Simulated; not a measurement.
**AlB (singlet): from Hartree-Fock to the top rungs at distance B1–Al2 = 4.523 Å, cc-pVDZ**

How much of the correlation energy of AlB (singlet) does each wave-function method recover here?

The runs use an electronic-structure code, Gaussian basis; cc-pVDZ, core rule «outside noble gas», up to 6 orbitals frozen.

The runs, in order: UHF; CCSD(T) on RHF; CCSD(T) on UHF; BCCD(T) on RHF; CISD; CCSDT(Q) on RHF; CCSDT(Q) on UHF; CCSDTQ on RHF; CASSCF and MRCISD+Q, 2 electrons in 2 orbitals; CASSCF and NEVPT2, 2 electrons in 2 orbitals; CASSCF and MRCISD+Q, 6 electrons in 8 orbitals; CASSCF and NEVPT2, 6 electrons in 8 orbitals; Full CI.

19 further runs of the same task are left out: 1 for a known fault of the program, 13 that didn't finish, 5 set aside as unsound or not needed.

### Step 1. What is computed

The geometry derives from a PBE0/def2-TZVP stationary point (not a proven minimum). One bond is set to the value named and the two fragments are kept rigid.

2 atoms, charge 0, spin multiplicity 1.

Atoms are counted from 1 here; the program's logs count them from 0.

No contacts short enough for the rule that draws bonds.

In the tables R marks a restricted determinant and U an unrestricted one; 'pair' is the active space of 2 electrons in 2 orbitals; 'valence' is the active space of 6 electrons in 8 orbitals; energies count from the table's Hartree-Fock row.

### Step 2. UHF

in.yaml reads:

```yaml
crystal:
  periodic: [false, false, false]
  atoms:
    - {symbol: B, position_ang: [0.000000, 0.000000, 0.000000]}
    - {symbol: Al, position_ang: [0.000000, 0.000000, 4.523000]}
basis:
  gaussian: {orbitals: cc-pVDZ}
magnetization: {spin_polarized: true, initial_magnetization: 0}
hamiltonian: {xc: hf}
output: {orbitals: {seedname: orbitals}}
```

Command:

```bash
dft run in.yaml --threads 1 --pin off --events-out ev --progress --plain --max-ram 2393MiB
```

What it wrote:

```text
Functional definition: HF
  name "HF"
  cite "Fock, Z. Phys. 61, 126 (1930) doi:10.1007/BF01340294"
  parent pbe
  exchange = exact_x
  correlation = 0
315 factors; integrals over basis functions are off by at most 3.1e-4 eV
mean field evaluation 1: about -7246.9205 eV, gradient 2.5e0 eV
mean field evaluation 2: about -7246.9373 eV, gradient 2.5e0 eV
mean field evaluation 4: about -7247.1074 eV, gradient 5.0e-1 eV
mean field evaluation 8: about -7247.1147 eV, gradient 1.7e-3 eV
mean field evaluation 16: about -7247.2042 eV, gradient 5.9e-1 eV
mean field evaluation 32: about -7249.2279 eV, gradient 7.8e-2 eV
mean field evaluation 64: about -7249.2274 eV, gradient 1.9e-2 eV
mean field evaluation 96: about -7246.8182 eV, gradient 9.0e0 eV
mean field evaluation 128: about -7249.2248 eV, gradient 9.7e-2 eV
mean field evaluation 160: about -7249.2203 eV, gradient 2.8e-2 eV
mean field evaluation 192: about -7249.1892 eV, gradient 1.1e-1 eV
mean field evaluation 224: about -7249.2278 eV, gradient 6.9e-2 eV
mean field evaluation 256: about -7249.1941 eV, gradient 5.1e-2 eV
mean field evaluation 288: about -7249.2286 eV, gradient 1.1e-2 eV
mean field evaluation 320: about -7248.6403 eV, gradient 4.1e0 eV
mean field evaluation 352: about -7248.4881 eV, gradient 4.8e0 eV
mean field evaluation 384: about -7247.5556 eV, gradient 4.0e0 eV
mean field evaluation 416: about -7238.4676 eV, gradient 1.2e1 eV
mean field evaluation 448: about -7236.0517 eV, gradient 1.3e1 eV
mean field evaluation 480: about -7249.2333 eV, gradient 4.2e-6 eV
mean field -7249.23328557 eV, -266.4044095379 hartree, gradient 4.2e-6 eV, S^2 1.022585; 5 other end points of the search recorded, 0 dependent functions left out
reference -7249.23328557 eV, -266.4044095379 hartree; 9, 9 occupied and 23, 23 virtual orbitals, 315 factors
Total energy: -7249.23328557 eV, -266.4044095379 hartree
```

Run time: 1.1 s. Hardware: 1 thread of Arm Neoverse V1, shared host.

From the report: ⟨S²⟩ of the determinant 1.023 (pure singlet: 0.00). The determinant is far from a pure spin state, so its energy mixes those of several spin states (harmless only where they are near-degenerate, as at dissociation).

The unrestricted solution breaks the spin symmetry, so the restricted determinant is unstable here.

### Step 3. CCSD(T) on RHF

in.yaml reads:

```yaml
crystal:
  periodic: [false, false, false]
  atoms:
    - {symbol: B, position_ang: [0.000000, 0.000000, 0.000000]}
    - {symbol: Al, position_ang: [0.000000, 0.000000, 4.523000]}
basis:
  gaussian: {orbitals: cc-pVDZ}
magnetization: {spin_polarized: false}
correlation: {method: ccsd_t, electrons: outside_noble_gas}
```

The command is unchanged.

What it wrote, shortened:

```text
Functional definition: HF
  name "HF"
  cite "Fock, Z. Phys. 61, 126 (1930) doi:10.1007/BF01340294"
  parent pbe
[...]
315 factors; integrals over basis functions are off by at most 3.1e-4 eV
[...]
mean field -7247.11468113 eV, -266.3265522609 hartree, gradient 2.5e-6 eV, S^2 0.000000; 9 other end points of the search recorded, 0 dependent functions left out; unrestricted orbitals would lower it
[...]
determinant -7247.11468113 eV, -266.3265522609 hartree, with singles and doubles -7251.83478508 eV, -266.5000128816 hartree
determinant -7246.13034351 eV, -266.2903785206 hartree, with singles and doubles -7251.09503015 eV, -266.4728273894 hartree
determinant -7245.50859994 eV, -266.2675298656 hartree, with singles and doubles -7250.79346843 eV, -266.4617452006 hartree
determinant -7244.69874720 eV, -266.2377683263 hartree, with singles and doubles -7250.26110584 eV, -266.4421812361 hartree
unrestricted determinant -7249.23328557 eV, -266.4044095378 hartree, S^2 1.0226
6 core orbitals not correlated: weight in the atoms' cores, before any rotation towards them, 1.000 or more for the frozen orbitals, at most 0.000 for the correlated occupied ones
reference -7247.11468113 eV, -266.3265522609 hartree; 3, 3 occupied and 23, 23 virtual orbitals, 315 factors
second order -3.04527380 eV of doubles, -0.00000000 eV of singles
cycle   1  -3.41761967 eV  change   -9.8e-1 eV  update   1.5e-1
[...]
cycle  18  -4.68613387 eV  change    6.0e-7 eV  update   8.7e-7
perturbative correction -0.39252772 eV, -0.0144251275 hartree
WARN: these amplitudes may be one of several solutions (largest doubles amplitude 0.57, level shift 2.94 eV)
Total energy: -7252.19334272 eV, -266.5131896318 hartree
```

Run time: 2.1 s. Hardware: 1 thread of Arm Neoverse V1, shared host.

From the report: correlation -5.0787 eV; T1 0.054; largest double amplitude 0.57. The report flags that the cluster equations may have other roots.

### Step 4. CCSD(T) on UHF

Changes to in.yaml since step 3:

```diff
@@ -7,3 +7,3 @@
   gaussian: {orbitals: cc-pVDZ}
-magnetization: {spin_polarized: false}
+magnetization: {spin_polarized: true, initial_magnetization: 0}
 correlation: {method: ccsd_t, electrons: outside_noble_gas}
```

Launched as before.

What it wrote, shortened:

```text
Functional definition: HF
  name "HF"
  cite "Fock, Z. Phys. 61, 126 (1930) doi:10.1007/BF01340294"
  parent pbe
[...]
315 factors; integrals over basis functions are off by at most 3.1e-4 eV
[...]
mean field -7249.23328557 eV, -266.4044095379 hartree, gradient 2.6e-6 eV, S^2 1.022585; 35 other end points of the search recorded, 0 dependent functions left out
determinant -7249.23328557 eV, -266.4044095379 hartree, with singles and doubles -7252.12038713 eV, -266.5105085634 hartree
determinant -7249.22863019 eV, -266.4042384557 hartree, with singles and doubles -7252.11955796 eV, -266.5104780920 hartree
determinant -7249.20624730 eV, -266.4034158996 hartree, with singles and doubles -7252.09402958 eV, -266.5095399412 hartree
determinant -7249.19418605 eV, -266.4029726570 hartree, with singles and doubles -7252.08345953 eV, -266.5091514989 hartree
[...]
determinant -7249.17134368 eV, -266.4021332153 hartree, with singles and doubles -7252.08139152 eV, -266.5090755011 hartree
determinant -7247.33319534 eV, -266.3345825100 hartree, with singles and doubles -7251.58104751 eV, -266.4906881978 hartree
determinant -7247.11468113 eV, -266.3265522609 hartree, with singles and doubles -7251.83520039 eV, -266.5000281440 hartree
determinant -7246.13034351 eV, -266.2903785205 hartree, with singles and doubles -7251.09502964 eV, -266.4728273705 hartree
6 core orbitals not correlated: weight in the atoms' cores, before any rotation towards them, 1.000 or more for the frozen orbitals, at most 0.000 for the correlated occupied ones
reference -7249.23328557 eV, -266.4044095379 hartree; 3, 3 occupied and 23, 23 virtual orbitals, 315 factors
second order -1.83754231 eV of doubles, -0.00000000 eV of singles
cycle   1  -2.88706008 eV  change    3.6e-6 eV  update   5.3e-6
perturbative correction -0.04291064 eV, -0.0015769371 hartree
Total energy: -7252.16325629 eV, -266.5120839760 hartree
```

Run time: 5.5 s. Hardware: 1 thread of Arm Neoverse V1, shared host.

From the report: ⟨S²⟩ of the determinant 1.023 (pure singlet: 0.00); correlation -2.9300 eV; T1 0.014; largest double amplitude 0.13. The determinant is far from a pure spin state, so its energy mixes those of several spin states (harmless only where they are near-degenerate, as at dissociation).

### Step 5. BCCD(T) on RHF

in.yaml reads:

```yaml
crystal:
  periodic: [false, false, false]
  atoms:
    - {symbol: B, position_ang: [0.000000, 0.000000, 0.000000]}
    - {symbol: Al, position_ang: [0.000000, 0.000000, 4.523000]}
basis:
  gaussian: {orbitals: cc-pVDZ}
magnetization: {spin_polarized: false}
correlation: {method: bccd_t, electrons: outside_noble_gas}
```

The command is unchanged.

What it wrote, shortened:

```text
Functional definition: HF
  name "HF"
  cite "Fock, Z. Phys. 61, 126 (1930) doi:10.1007/BF01340294"
  parent pbe
[...]
315 factors; integrals over basis functions are off by at most 3.1e-4 eV
[...]
mean field -7247.11468113 eV, -266.3265522609 hartree, gradient 2.5e-6 eV, S^2 0.000000; 9 other end points of the search recorded, 0 dependent functions left out; unrestricted orbitals would lower it
[...]
determinant -7247.11468113 eV, -266.3265522609 hartree, with singles and doubles -7251.83478508 eV, -266.5000128816 hartree
determinant -7246.13034351 eV, -266.2903785206 hartree, with singles and doubles -7251.09503015 eV, -266.4728273894 hartree
determinant -7245.50859994 eV, -266.2675298656 hartree, with singles and doubles -7250.79346843 eV, -266.4617452006 hartree
determinant -7244.69874720 eV, -266.2377683263 hartree, with singles and doubles -7250.26110584 eV, -266.4421812361 hartree
unrestricted determinant -7249.23328557 eV, -266.4044095378 hartree, S^2 1.0226
6 core orbitals not correlated: weight in the atoms' cores, before any rotation towards them, 1.000 or more for the frozen orbitals, at most 0.000 for the correlated occupied ones
reference -7247.11468113 eV, -266.3265522609 hartree; 3, 3 occupied and 23, 23 virtual orbitals, 315 factors
second order -3.04527380 eV of doubles, -0.00000000 eV of singles
cycle   1  -3.44889417 eV  change    -1.0e0 eV  update   1.5e-1
[...]
cycle  19  -4.67846396 eV  change    7.5e-7 eV  update   7.5e-7
perturbative correction -0.38948731 eV, -0.0143133945 hartree
WARN: these amplitudes may be one of several solutions (largest doubles amplitude 0.57, level shift 2.94 eV)
Total energy: -7252.18263239 eV, -266.5127960345 hartree
```

It took 2.2 s on 1 thread of Arm Neoverse V1, shared host.

From the report: correlation -5.0680 eV; largest double amplitude 0.57. The report flags that the cluster equations may have other roots.

### Step 6. CISD

in.yaml reads:

```yaml
crystal:
  periodic: [false, false, false]
  atoms:
    - {symbol: B, position_ang: [0.000000, 0.000000, 0.000000]}
    - {symbol: Al, position_ang: [0.000000, 0.000000, 4.523000]}
basis:
  gaussian: {orbitals: cc-pVDZ}
correlation: {active_space: {ras: {orbitals: [3, 0, 23], electrons: 6, max_holes: 2, max_particles: 2}, fixed_orbitals: true}}
```

Launched as before.

What it wrote:

```text
Functional definition: HF
  name "HF"
  cite "Fock, Z. Phys. 61, 126 (1930) doi:10.1007/BF01340294"
  parent pbe
  exchange = exact_x
  correlation = 0
315 factors; integrals over basis functions are off by at most 3.1e-4 eV
mean field evaluation 1: about -7246.9352 eV, gradient 3.6e0 eV
mean field evaluation 2: about -7246.9344 eV, gradient 3.6e0 eV
mean field evaluation 4: about -7247.1074 eV, gradient 7.0e-1 eV
mean field evaluation 8: about -7247.1147 eV, gradient 4.3e-4 eV
mean field evaluation 16: about -7246.8216 eV, gradient 3.1e0 eV
mean field evaluation 32: about -7231.0373 eV, gradient 7.2e0 eV
mean field evaluation 64: about -7247.1145 eV, gradient 1.6e-1 eV
mean field -7247.11468113 eV, -266.3265522609 hartree, gradient 2.5e-6 eV, S^2 0.000000; 7 other end points of the search recorded, 0 dependent functions left out
reference -7247.11468113 eV, -266.3265522609 hartree; 9, 9 occupied and 23, 23 virtual orbitals, 315 factors
state -7251.19713713 eV, -266.4765797515 hartree
Total energy: -7251.19713713 eV, -266.4765797515 hartree
```

Run time: 0.73 s. Hardware: 1 thread of Arm Neoverse V1, shared host.

From the report: 1,870 determinants.

### Step 7. CCSDT(Q) on RHF

in.yaml reads:

```yaml
crystal:
  periodic: [false, false, false]
  atoms:
    - {symbol: B, position_ang: [0.000000, 0.000000, 0.000000]}
    - {symbol: Al, position_ang: [0.000000, 0.000000, 4.523000]}
basis:
  gaussian: {orbitals: cc-pVDZ}
magnetization: {spin_polarized: false}
correlation: {method: ccsdt_q, electrons: outside_noble_gas}
```

Launched as before.

What it wrote, shortened:

```text
Functional definition: HF
  name "HF"
  cite "Fock, Z. Phys. 61, 126 (1930) doi:10.1007/BF01340294"
  parent pbe
[...]
553 factors; integrals over basis functions are off by at most 1.1e-7 eV
[...]
mean field -7247.11466180 eV, -266.3265515504 hartree, gradient 3.2e-6 eV, S^2 0.000000; 9 other end points of the search recorded, 0 dependent functions left out; unrestricted orbitals would lower it
[...]
determinant -7247.11466180 eV, -266.3265515504 hartree, with singles and doubles -7251.83477397 eV, -266.5000124733 hartree
determinant -7246.13030966 eV, -266.2903772764 hartree, with singles and doubles -7251.09502767 eV, -266.4728272981 hartree
determinant -7245.50856548 eV, -266.2675285994 hartree, with singles and doubles -7250.79347349 eV, -266.4617453864 hartree
determinant -7244.69872241 eV, -266.2377674155 hartree, with singles and doubles -7250.26110703 eV, -266.4421812799 hartree
unrestricted determinant -7249.23329549 eV, -266.4044099023 hartree, S^2 1.0226
6 core orbitals not correlated: weight in the atoms' cores, before any rotation towards them, 1.000 or more for the frozen orbitals, at most 0.000 for the correlated occupied ones
reference -7247.11466180 eV, -266.3265515504 hartree; 3, 3 occupied and 23, 23 virtual orbitals, 553 factors
second order -3.04532924 eV of doubles, -0.00000000 eV of singles
cycle   1  -3.41764331 eV  change   -9.8e-1 eV  update   1.5e-1
[...]
cycle  27  -5.08855556 eV  change   -3.1e-7 eV  update   2.1e-7
perturbative correction -0.01966118 eV, -0.0007225351 hartree
WARN: these amplitudes may be one of several solutions (largest doubles amplitude 0.68, level shift 2.94 eV)
Total energy: -7252.22287855 eV, -266.5142750533 hartree
```

Wall time 3.5 s (1 thread of Arm Neoverse V1, shared host).

From the report: correlation -5.1082 eV; T1 0.062; largest double amplitude 0.68. The report flags that the cluster equations may have other roots.

### Step 8. CCSDT(Q) on UHF

Changes to in.yaml since step 7:

```diff
@@ -7,3 +7,3 @@
   gaussian: {orbitals: cc-pVDZ}
-magnetization: {spin_polarized: false}
+magnetization: {spin_polarized: true, initial_magnetization: 0}
 correlation: {method: ccsdt_q, electrons: outside_noble_gas}
```

The command is unchanged.

What it wrote, shortened:

```text
Functional definition: HF
  name "HF"
  cite "Fock, Z. Phys. 61, 126 (1930) doi:10.1007/BF01340294"
  parent pbe
[...]
553 factors; integrals over basis functions are off by at most 1.1e-7 eV
[...]
mean field -7249.23329549 eV, -266.4044099024 hartree, gradient 9.7e-7 eV, S^2 1.022585; 35 other end points of the search recorded, 0 dependent functions left out
determinant -7249.23329549 eV, -266.4044099024 hartree, with singles and doubles -7252.12040843 eV, -266.5105093459 hartree
determinant -7249.22863807 eV, -266.4042387453 hartree, with singles and doubles -7252.11957683 eV, -266.5104787852 hartree
determinant -7249.20625908 eV, -266.4034163326 hartree, with singles and doubles -7252.09405180 eV, -266.5095407579 hartree
determinant -7249.19419782 eV, -266.4029730896 hartree, with singles and doubles -7252.08348159 eV, -266.5091523098 hartree
[...]
determinant -7247.11466180 eV, -266.3265515504 hartree, with singles and doubles -7251.83519477 eV, -266.5000279374 hartree
determinant -7246.13030966 eV, -266.2903772763 hartree, with singles and doubles -7251.09503162 eV, -266.4728274433 hartree
6 core orbitals not correlated: weight in the atoms' cores, before any rotation towards them, 1.000 or more for the frozen orbitals, at most 0.000 for the correlated occupied ones
reference -7249.23329549 eV, -266.4044099024 hartree; 3, 3 occupied and 23, 23 virtual orbitals, 553 factors
second order -1.83755744 eV of doubles, -0.00000000 eV of singles
cycle   1  -2.46210704 eV  change   -6.2e-1 eV  update   8.9e-2
[...]
cycle 113  -2.95955847 eV  change    1.3e-8 eV  update   5.6e-7
perturbative correction -0.00767308 eV, -0.0002819803 hartree
WARN: the results are in doubt because among natural orbitals the method converges to other amplitudes
Total energy: -7252.20052703 eV, -266.5134536504 hartree
In doubt: among natural orbitals the method converges to other amplitudes
```

Wall time 15 s (1 thread of Arm Neoverse V1, shared host).

From the report: ⟨S²⟩ of the determinant 1.023 (pure singlet: 0.00); correlation -2.9672 eV; T1 0.023; largest double amplitude 0.22. The determinant is far from a pure spin state, so its energy mixes those of several spin states (harmless only where they are near-degenerate, as at dissociation). Mind the lines of doubt at the end of the log.

### Step 9. CCSDTQ on RHF

in.yaml reads:

```yaml
crystal:
  periodic: [false, false, false]
  atoms:
    - {symbol: B, position_ang: [0.000000, 0.000000, 0.000000]}
    - {symbol: Al, position_ang: [0.000000, 0.000000, 4.523000]}
basis:
  gaussian: {orbitals: cc-pVDZ}
magnetization: {spin_polarized: false}
correlation: {method: ccsdtq, electrons: outside_noble_gas}
```

Launched as before.

What it wrote, shortened:

```text
Functional definition: HF
  name "HF"
  cite "Fock, Z. Phys. 61, 126 (1930) doi:10.1007/BF01340294"
  parent pbe
[...]
553 factors; integrals over basis functions are off by at most 1.1e-7 eV
[...]
mean field -7247.11466180 eV, -266.3265515504 hartree, gradient 3.2e-6 eV, S^2 0.000000; 9 other end points of the search recorded, 0 dependent functions left out; unrestricted orbitals would lower it
[...]
determinant -7247.11466180 eV, -266.3265515504 hartree, with singles and doubles -7251.83477397 eV, -266.5000124733 hartree
determinant -7246.13030966 eV, -266.2903772764 hartree, with singles and doubles -7251.09502767 eV, -266.4728272981 hartree
determinant -7245.50856548 eV, -266.2675285994 hartree, with singles and doubles -7250.79347349 eV, -266.4617453864 hartree
determinant -7244.69872241 eV, -266.2377674155 hartree, with singles and doubles -7250.26110703 eV, -266.4421812799 hartree
unrestricted determinant -7249.23329549 eV, -266.4044099023 hartree, S^2 1.0226
6 core orbitals not correlated: weight in the atoms' cores, before any rotation towards them, 1.000 or more for the frozen orbitals, at most 0.000 for the correlated occupied ones
reference -7247.11466180 eV, -266.3265515504 hartree; 3, 3 occupied and 23, 23 virtual orbitals, 553 factors
second order -3.04532924 eV of doubles, -0.00000000 eV of singles
cycle   1  -3.41764331 eV  change   -9.8e-1 eV  update   1.5e-1
[...]
cycle  37  -5.10896058 eV  change    7.9e-8 eV  update   1.7e-7
WARN: these amplitudes may be one of several solutions (largest doubles amplitude 0.68, level shift 2.94 eV)
Total energy: -7252.22362237 eV, -266.5143023885 hartree
```

Run time: 24 s. Hardware: 1 thread of Arm Neoverse V1, shared host.

From the report: correlation -5.1090 eV; T1 0.062; largest double amplitude 0.68. The report flags that the cluster equations may have other roots.

### Step 10. CASSCF and MRCISD+Q, 2 electrons in 2 orbitals

Changes to in.yaml since step 9:

```diff
@@ -7,3 +7,2 @@
   gaussian: {orbitals: cc-pVDZ}
-magnetization: {spin_polarized: false}
-correlation: {method: ccsdtq, electrons: outside_noble_gas}
+correlation: {method: fic_mrcisd_q, electrons: outside_noble_gas, active_space: {window: {electrons: 2, orbitals: 2}}}
```

The command is unchanged.

What it wrote, shortened:

```text
Functional definition: HF
  name "HF"
  cite "Fock, Z. Phys. 61, 126 (1930) doi:10.1007/BF01340294"
  parent pbe
[...]
315 factors; integrals over basis functions are off by at most 3.1e-4 eV
[...]
mean field -7247.11468113 eV, -266.3265522609 hartree, gradient 2.5e-6 eV, S^2 0.000000; 7 other end points of the search recorded, 0 dependent functions left out; unrestricted orbitals would lower it
reference -7247.11468113 eV, -266.3265522609 hartree; 9, 9 occupied and 23, 23 virtual orbitals, 315 factors
state -7249.07074779 eV, -266.3984363847 hartree
contracted CI cycle   1: correlation 0.00000000 eV, 0.0000000000 hartree, residual 8.89e0 eV
contracted CI cycle   2: correlation -2.75774136 eV, -0.1013451259 hartree, residual 1.78e0 eV
contracted CI cycle   3: correlation -2.87832241 eV, -0.1057763974 hartree, residual 4.82e-1 eV
contracted CI cycle   4: correlation -2.88580065 eV, -0.1060512178 hartree, residual 1.77e-1 eV
[...]
contracted CI cycle  11: correlation -3.80729174 eV, -0.1399153907 hartree, residual 7.81e-3 eV
contracted CI cycle  12: correlation -3.80729407 eV, -0.1399154765 hartree, residual 3.60e-3 eV
contracted CI cycle  13: correlation -3.80729449 eV, -0.1399154918 hartree, residual 1.13e-3 eV
contracted CI cycle  14: correlation -3.80729454 eV, -0.1399154936 hartree, residual 3.88e-4 eV
contracted CI cycle  15: correlation -3.80729454 eV, -0.1399154938 hartree, residual 1.42e-4 eV
state -7247.50058711 eV, -266.3407340440 hartree; corrected -7252.61636176 eV, -266.5287352948 hartree
state -7247.50058711 eV, -266.3407340440 hartree; corrected -7252.61636176 eV, -266.5287352948 hartree
the orbitals are reached from a further start. From the first start the search ends at -7249.07074718 eV, -266.3984363624 hartree
WARN: the results are in doubt because another end's mean lies 1.570 eV lower, and its corrected mean 0.292 eV higher
Total energy: -7252.61636176 eV, -266.5287352948 hartree
In doubt: another end's mean lies 1.570 eV lower, and its corrected mean 0.292 eV higher
```

It took 0.9 s on 1 thread of Arm Neoverse V1, shared host.

From the report: 2 determinants; active occupations 1.94, 0.06. Mind the lines of doubt at the end of the log.

[end of part 1 of 2]
